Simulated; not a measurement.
Ni2Ge: vacancies and the chemical potential

Method: DFT PBE, scalar-relativistic, plane waves, PAW.

Cutoff 420 eV; k points 6×6×5 on the computed 23-atom cell (Γ-centred); Gaussian smearing, width 0.10 eV; no spin polarisation.

The ordered crystal (Pnma, 11.99 Å³/atom, no gap on the mesh), relaxed at this level:

```cif
data_structure
_symmetry_space_group_name_H-M 'P 1'
_symmetry_Int_Tables_number 1
_cell_length_a 5.1563
_cell_length_b 3.8351
_cell_length_c 7.2750
_cell_angle_alpha 90.000
_cell_angle_beta 90.000
_cell_angle_gamma 90.000
_cell_volume 143.86
loop_
_atom_site_label
_atom_site_type_symbol
_atom_site_fract_x
_atom_site_fract_y
_atom_site_fract_z
_atom_site_occupancy
Ni1 Ni 0.17093 0.75000 0.43966 1
Ni2 Ni 0.82907 0.25000 0.56034 1
Ni3 Ni 0.67093 0.75000 0.06034 1
Ni4 Ni 0.32907 0.25000 0.93966 1
Ni5 Ni 0.54358 0.75000 0.70725 1
Ni6 Ni 0.45642 0.25000 0.29275 1
Ni7 Ni 0.04358 0.75000 0.79275 1
Ni8 Ni 0.95642 0.25000 0.20725 1
Ge1 Ge 0.21189 0.75000 0.11332 1
Ge2 Ge 0.78811 0.25000 0.88668 1
Ge3 Ge 0.71189 0.75000 0.38668 1
Ge4 Ge 0.28811 0.25000 0.61332 1
```

The crystal stands on its own mesh of 8×10×6. The changed cells were relaxed on coarser meshes and computed once more on meshes like the one named, which can leave forces up to 0.25 eV/Å.

The crystal forms from the elements' standard states with -0.298 eV/atom, or -0.89 eV per Ge. From a supercell of 24 atoms neutral Ge atoms were removed at random and the cells relaxed:

| Ge removed | energy a vacancy, Ge-rich (eV) | volume / perfect | gap on mesh (eV) |
| --- | --- | --- | --- |
| 1 | 1.58 | 0.967 | 0.00 |
| 2 | 1.72 | 0.925 | 0.00 |

Question: Over what range can the formation energy of the neutral Ge vacancy move?

Answer: With k vacancies in the cell, E_v = [E(defect cell) − E(perfect cell)]/k + μ(Ge). With μ counted from the standard state, the compound is stable against the two elements for -0.89 eV ≤ Δμ ≤ 0, so for the most dilute cell E_v runs from 1.58 eV (Ge-rich) to 1.58 − 0.89 = 0.69 eV (Ni-rich). At 1000 K the site fraction 1/[1 + exp(E_v/k_BT)] spans 1e-8 to 3e-4. Other phases of the two elements can narrow the range. Vacancies of Ni, antisites and interstitials weren't computed and can be far cheaper. Even the most dilute cell lacks 12.5 % of its Ge, far from an isolated defect.

With 2 vacancies the cost is 1.72 eV each against 1.58 eV: in these draws vacancies change each other's cost by 0.15 eV each at most.

Cost: 5 runs of about 30 core-minutes in all (earlier runs that led there not counted), on Intel Xeon 6975P-C (Granite Rapids) (shared hosts).